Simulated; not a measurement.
# C3H3NO: a spread of methods and bases, part 2 of 2

Gaussian basis; the settings change from run to run. The steps go on from the part before.

### 6 PBE0/aug-pcseg-2

Set apart from the defaults: charge +1, multiplicity 2, density fitting with cc-pVTZ-jkfit, a grid of angular degree 23, high accuracy.

Contents of in.yaml:

```yaml
crystal:
  periodic: [false, false, false]
  atoms:
    - {symbol: C, position_ang: [-0.126829, 1.195217, 1.545031]}
    - {symbol: C, position_ang: [0.472162, 0.512819, 0.764172]}
    - {symbol: O, position_ang: [1.127390, -0.225233, -0.079015]}
    - {symbol: C, position_ang: [0.374673, -0.867101, -1.066339]}
    - {symbol: N, position_ang: [-0.855125, -0.817037, -1.236756]}
    - {symbol: H, position_ang: [-0.632197, 1.807642, 2.252101]}
    - {symbol: H, position_ang: [1.056796, -1.438887, -1.686144]}
    - {symbol: H, position_ang: [-1.324768, -0.224519, -0.548950]}
basis:
  gaussian: {orbitals: aug-pcseg-2, fitting: {mean_field: cc-pVTZ-jkfit}, final_grid: {core_spheres: 8, valence_spheres: 7, degree: 23}}
total_charge: 1
magnetization: {spin_polarized: true, initial_magnetization: 1}
hamiltonian: {xc: {name: PBE0}}
accuracy: high
output: {forces: true}
```

Command:

```console
$ dft run in.yaml --threads 2 --pin off --events-out ev --progress --plain --max-ram 4352MiB
```

The log of the run:

```text
Functional definition: PBE0
  name "PBE0"
  cite "Adamo & Barone, J. Chem. Phys. 110, 6158 (1999) doi:10.1063/1.478522"
  cite "Perdew, Burke & Ernzerhof, Phys. Rev. Lett. 77, 3865 (1996) doi:10.1103/PhysRevLett.77.3865"
  parent pbe
  parameter a = 0.25
  parameter kappa = 0.804
  parameter beta = 0.06672455060314922
  exchange = (1 - a)*pbe_x(kappa = kappa, mu = beta*pi^2/3) + a*exact_x
  correlation = pbe_c(beta = beta)
485 factors; integrals over basis functions are off by at most 7.2e-1 eV
mean field evaluation 1: about -6668.8995 eV, gradient 4.9e1 eV
mean field evaluation 2: about -6652.0389 eV, gradient 6.9e1 eV
mean field evaluation 4: about -6677.9788 eV, gradient 6.9e0 eV
mean field evaluation 8: about -6678.3496 eV, gradient 6.5e-1 eV
mean field evaluation 16: about -6678.3590 eV, gradient 1.9e-3 eV
mean field evaluation 32: about -6678.3590 eV, gradient 7.2e-8 eV
mean field -6678.35902677 eV, -245.4251674794 hartree, gradient 7.2e-8 eV, S^2 0.767508; 4 other end points of the search recorded, 0 dependent functions left out
the calculation of the forces begins
reference -6678.35903180 eV, -245.4251676643 hartree; 18, 17 occupied and 281, 282 virtual orbitals, 485 factors
Total energy: -6678.35903180 eV, -245.4251676643 hartree
Atom 0 at    -0.126829     1.195217     1.545031 Å, force    -1.079284     1.374241     1.597168 eV/Å
Atom 1 at     0.472162     0.512819     0.764172 Å, force     2.922653    -2.917549    -3.269352 eV/Å
Atom 2 at     1.127390    -0.225233    -0.079015 Å, force    -1.332270     2.184845     2.612780 eV/Å
Atom 3 at     0.374673    -0.867101    -1.066339 Å, force     0.068321    -1.192904    -1.553287 eV/Å
Atom 4 at    -0.855125    -0.817037    -1.236756 Å, force    -0.035033     0.337751     0.436728 eV/Å
Atom 5 at    -0.632197     1.807642     2.252101 Å, force    -0.186348     0.230529     0.266779 eV/Å
Atom 6 at     1.056796    -1.438887    -1.686144 Å, force     0.072169     0.034407     0.059126 eV/Å
Atom 7 at    -1.324768    -0.224519    -0.548950 Å, force    -0.430207    -0.051319    -0.149943 eV/Å
Dipole moment:    -0.029873     0.461302     0.599923 e Å
```

Run time: 21 s. Hardware: 2 threads of Arm Neoverse V1, shared host; peak memory 0.67 GiB.

Largest force 5.267 eV/Å, ⟨S²⟩ 0.768.

### 7 B2GP-PLYP/def2-mTZVP

Set apart from the defaults: the search for lower states set to full.

in.yaml: that of step 6 with these lines changed.

```diff
@@ -12,7 +12,5 @@
 basis:
-  gaussian: {orbitals: aug-pcseg-2, fitting: {mean_field: cc-pVTZ-jkfit}, final_grid: {core_spheres: 8, valence_spheres: 7, degree: 23}}
-total_charge: 1
-magnetization: {spin_polarized: true, initial_magnetization: 1}
-hamiltonian: {xc: {name: PBE0}}
-accuracy: high
+  gaussian: {orbitals: def2-mTZVP}
+hamiltonian: {xc: {name: B2GP-PLYP}}
+scf: {lower_state_search: full}
 output: {forces: true}
```

The command is unchanged.

The log of the run:

```text
Functional definition: B2GP-PLYP
  name "B2GP-PLYP"
  cite "Karton, Tarnopolsky, Lamère, Schatz & Martin, J. Phys. Chem. A 112, 12868 (2008) doi:10.1021/jp801805p"
  cite "Becke, Phys. Rev. A 38, 3098 (1988) doi:10.1103/PhysRevA.38.3098"
  cite "Lee, Yang & Parr, Phys. Rev. B 37, 785 (1988) doi:10.1103/PhysRevB.37.785"
  parameter a = 0.65
  parameter c = 0.36
  exchange = (1 - a)*b88_x + a*exact_x
  correlation = (1 - c)*lyp_c + c*(mp2_os + mp2_ss)
1000 factors; integrals over basis functions are off by at most 1.1e-3 eV
mean field evaluation 1: about -6674.5129 eV, gradient 4.7e1 eV
mean field evaluation 2: about -6674.6176 eV, gradient 4.7e1 eV
mean field evaluation 4: about -6678.9398 eV, gradient 9.4e0 eV
mean field evaluation 8: about -6679.1377 eV, gradient 1.0e0 eV
mean field evaluation 16: about -6679.1402 eV, gradient 3.7e-4 eV
mean field -6679.14018591 eV, -245.4538745482 hartree, gradient 2.5e-6 eV, S^2 0.000000; 0 other end points of the search recorded, 0 dependent functions left out
5 core orbitals not correlated: weight in the atoms' cores, before any rotation towards them, 1.000 or more for the frozen orbitals, at most 0.000 for the correlated occupied ones
reference -6679.14029263 eV, -245.4538784701 hartree; 13, 13 occupied and 91, 91 virtual orbitals, 1000 factors
second order -23.95882342 eV of doubles, -0.00000000 eV of singles
the calculation of the forces begins
Total energy: -6687.76546906 eV, -245.7708478576 hartree
Atom 0 at    -0.126829     1.195217     1.545031 Å, force    -0.268288     0.276407     0.311518 eV/Å
Atom 1 at     0.472162     0.512819     0.764172 Å, force    -0.009263     0.174675     0.227491 eV/Å
Atom 2 at     1.127390    -0.225233    -0.079015 Å, force     0.387764    -0.150430    -0.123033 eV/Å
Atom 3 at     0.374673    -0.867101    -1.066339 Å, force     0.512824    -0.316843    -0.317647 eV/Å
Atom 4 at    -0.855125    -0.817037    -1.236756 Å, force    -0.512977     0.022979    -0.068326 eV/Å
Atom 5 at    -0.632197     1.807642     2.252101 Å, force     0.081513    -0.083142    -0.093564 eV/Å
Atom 6 at     1.056796    -1.438887    -1.686144 Å, force    -0.133353     0.093689     0.097493 eV/Å
Atom 7 at    -1.324768    -0.224519    -0.548950 Å, force    -0.058219    -0.017335    -0.033931 eV/Å
Dipole moment:     0.061255     0.113176     0.160373 e Å
```

Wall time 6 s (2 threads of Arm Neoverse V1, shared host); peak memory 0.25 GiB.

Largest force 0.681 eV/Å, dipole 0.99 D.

### 8 B2GP-PLYP/def2-SVPD

Options: atoms shaken by 0.03 Å, the search for lower states set to off.

Contents of in.yaml:

```yaml
crystal:
  periodic: [false, false, false]
  atoms:
    - {symbol: C, position_ang: [-0.129482, 1.245763, 1.512803]}
    - {symbol: C, position_ang: [0.474622, 0.512932, 0.757117]}
    - {symbol: O, position_ang: [1.112100, -0.226019, -0.074879]}
    - {symbol: C, position_ang: [0.420959, -0.885579, -1.050800]}
    - {symbol: N, position_ang: [-0.891126, -0.833050, -1.211699]}
    - {symbol: H, position_ang: [-0.603832, 1.792012, 2.235528]}
    - {symbol: H, position_ang: [1.103290, -1.441058, -1.689032]}
    - {symbol: H, position_ang: [-1.339302, -0.178621, -0.532601]}
basis:
  gaussian: {orbitals: def2-SVPD}
hamiltonian: {xc: {name: B2GP-PLYP}}
scf: {lower_state_search: off}
```

The command is unchanged.

The log of the run:

```text
Functional definition: B2GP-PLYP
  name "B2GP-PLYP"
  cite "Karton, Tarnopolsky, Lamère, Schatz & Martin, J. Phys. Chem. A 112, 12868 (2008) doi:10.1021/jp801805p"
  cite "Becke, Phys. Rev. A 38, 3098 (1988) doi:10.1103/PhysRevA.38.3098"
  cite "Lee, Yang & Parr, Phys. Rev. B 37, 785 (1988) doi:10.1103/PhysRevB.37.785"
  parameter a = 0.65
  parameter c = 0.36
  exchange = (1 - a)*b88_x + a*exact_x
  correlation = (1 - c)*lyp_c + c*(mp2_os + mp2_ss)
these checks for a lower state are left out or cut short: stability, starts, cluster_reference, orbital_swaps, neighbouring_geometries, increment
1263 factors; integrals over basis functions are off by at most 1.2e-3 eV
mean field evaluation 1: about -6667.6390 eV, gradient 4.2e1 eV
mean field evaluation 2: about -6668.0155 eV, gradient 4.2e1 eV
mean field evaluation 4: about -6671.8076 eV, gradient 8.2e0 eV
mean field evaluation 8: about -6671.9732 eV, gradient 9.3e-1 eV
mean field evaluation 16: about -6671.9755 eV, gradient 1.2e-3 eV
mean field -6671.97552128 eV, -245.1905779794 hartree, gradient 9.8e-6 eV, S^2 0.000000; 0 other end points of the search recorded, 0 dependent functions left out
5 core orbitals not correlated: weight in the atoms' cores, before any rotation towards them, 1.000 or more for the frozen orbitals, at most 0.000 for the correlated occupied ones
reference -6671.97564051 eV, -245.1905823612 hartree; 13, 13 occupied and 109, 109 virtual orbitals, 1263 factors
second order -24.29758707 eV of doubles, -0.00000000 eV of singles
Total energy: -6680.72277185 eV, -245.5120335091 hartree
Checks for a lower state left out: stability, starts, cluster_reference, orbital_swaps, neighbouring_geometries, increment
```

Run time: 1.9 s. Hardware: 2 threads of Arm Neoverse V1, shared host; peak memory 0.26 GiB.

### 9 BHLYP/pcseg-2

Set apart from the defaults: unrestricted orbitals, high accuracy.

Contents of in.yaml:

```yaml
crystal:
  periodic: [false, false, false]
  atoms:
    - {symbol: C, position_ang: [-0.126829, 1.195217, 1.545031]}
    - {symbol: C, position_ang: [0.472162, 0.512819, 0.764172]}
    - {symbol: O, position_ang: [1.127390, -0.225233, -0.079015]}
    - {symbol: C, position_ang: [0.374673, -0.867101, -1.066339]}
    - {symbol: N, position_ang: [-0.855125, -0.817037, -1.236756]}
    - {symbol: H, position_ang: [-0.632197, 1.807642, 2.252101]}
    - {symbol: H, position_ang: [1.056796, -1.438887, -1.686144]}
    - {symbol: H, position_ang: [-1.324768, -0.224519, -0.548950]}
basis:
  gaussian: {orbitals: pcseg-2}
magnetization: {spin_polarized: true, initial_magnetization: 0}
hamiltonian: {xc: {name: BHLYP}}
accuracy: high
```

The command is unchanged.

The log of the run:

```text
Functional definition: BHLYP
  name "BHLYP"
  cite "Becke, J. Chem. Phys. 98, 1372 (1993) doi:10.1063/1.464304"
  cite "Becke, Phys. Rev. A 38, 3098 (1988) doi:10.1103/PhysRevA.38.3098"
  cite "Lee, Yang & Parr, Phys. Rev. B 37, 785 (1988) doi:10.1103/PhysRevB.37.785"
  parameter a = 0.5
  exchange = (1 - a)*b88_x + a*exact_x
  correlation = lyp_c
3399 factors; integrals over basis functions are off by at most 3.7e-9 eV
mean field evaluation 1: about -6686.3603 eV, gradient 3.8e1 eV
mean field evaluation 2: about -6685.9649 eV, gradient 3.9e1 eV
mean field evaluation 4: about -6692.1217 eV, gradient 2.1e0 eV
mean field evaluation 8: about -6692.2629 eV, gradient 9.7e-2 eV
mean field evaluation 16: about -6692.2629 eV, gradient 8.9e-5 eV
mean field -6692.26293267 eV, -245.9361265970 hartree, gradient 6.4e-8 eV, S^2 0.000000; 0 other end points of the search recorded, 0 dependent functions left out
reference -6692.26296010 eV, -245.9361276050 hartree; 18, 18 occupied and 174, 174 virtual orbitals, 3399 factors
Total energy: -6692.26296010 eV, -245.9361276050 hartree
```

Wall time 20 s (2 threads of Arm Neoverse V1, shared host); peak memory 1.1 GiB.

⟨S²⟩ 0.000.

### 10 revPBE/x2c-TZVPPall

Options: density fitting with def2-universal-jkfit, D3(BJ) with three-body dispersion.

in.yaml: that of step 9 with these lines changed.

```diff
@@ -12,5 +12,3 @@
 basis:
-  gaussian: {orbitals: pcseg-2}
-magnetization: {spin_polarized: true, initial_magnetization: 0}
-hamiltonian: {xc: {name: BHLYP}}
-accuracy: high
+  gaussian: {orbitals: x2c-TZVPPall, fitting: {mean_field: def2-universal-jkfit}}
+hamiltonian: {xc: {name: revPBE}, dispersion: d3bjatm}
```

The command is unchanged.

The log of the run:

```text
Functional definition: revPBE
  name "revPBE"
  cite "Zhang & Yang, Phys. Rev. Lett. 80, 890 (1998) doi:10.1103/PhysRevLett.80.890"
  cite "Perdew, Burke & Ernzerhof, Phys. Rev. Lett. 77, 3865 (1996) doi:10.1103/PhysRevLett.77.3865"
  parameter kappa = 1.245
  parameter beta = 0.06672455060314922
  exchange = pbe_x(kappa = kappa, mu = beta*pi^2/3)
  correlation = pbe_c(beta = beta)
433 factors; integrals over basis functions are off by at most 9.1e-1 eV
mean field evaluation 1: about -6686.7021 eV, gradient 7.5e1 eV
mean field evaluation 2: about -6664.7170 eV, gradient 1.2e2 eV
mean field evaluation 4: about -6697.8337 eV, gradient 1.0e1 eV
mean field evaluation 8: about -6698.0349 eV, gradient 7.7e-2 eV
mean field evaluation 16: about -6698.0419 eV, gradient 2.1e-4 eV
mean field -6698.04193115 eV, -246.1485008739 hartree, gradient 3.0e-5 eV, S^2 0.000000; 0 other end points of the search recorded, 0 dependent functions left out
reference -6698.04197211 eV, -246.1485023793 hartree; 18, 18 occupied and 179, 179 virtual orbitals, 433 factors
Total energy: -6698.41883017 eV, -246.1623516575 hartree
Relativity: scalar
```

Wall time 1.9 s (2 threads of Arm Neoverse V1, shared host).

### 11 All runs side by side

```
               level  charge  multiplicity  geometry  functions  energy (eV)   time
    r2SCAN50/pcseg-2       0             1   relaxed        192    -6690.380  4.6 s
       B97/6-31++G**       0             1    shaken        113    -6691.212  4.8 s
r2SCAN50/aug-cc-pVDZ       0             3    shaken        142    -6684.420  7.5 s
   HSE06/aug-cc-pVDZ       0             1   relaxed        142    -6686.520  2.6 s
    PBE0/aug-pcseg-2       1             2   relaxed        299    -6678.359   21 s
B2GP-PLYP/def2-mTZVP       0             1   relaxed        109    -6687.765    6 s
 B2GP-PLYP/def2-SVPD       0             1    shaken        127    -6680.723  1.9 s
       BHLYP/pcseg-2       0             1   relaxed        192    -6692.263   20 s
 revPBE/x2c-TZVPPall       0             1   relaxed        197    -6698.419  1.9 s
```

### 12 Outcome

This closing draws on all 2 parts.

```
                                         quantity                       value
                                             runs                           9
                                         quickest  B2GP-PLYP/def2-SVPD, 1.9 s
                                          slowest      PBE0/aug-pcseg-2, 21 s
spread of total energies, same state and geometry                     11.9 eV
                  dipole, same state and geometry              0.89 to 0.99 D
```

In words: PBE0/aug-pcseg-2 took 11 times as long as B2GP-PLYP/def2-SVPD. The jobs differ in tasks and options as well as level. Total energies at one charge and spin differ by 12 eV between levels, so only differences within one level mean anything. At the PBE0-D4/def2-TZVP geometry and in the same state, runs without warnings or point charges leave forces up to 1.21 eV/Å (r2SCAN50/pcseg-2), against 6.7 eV/Å where the atoms were moved.
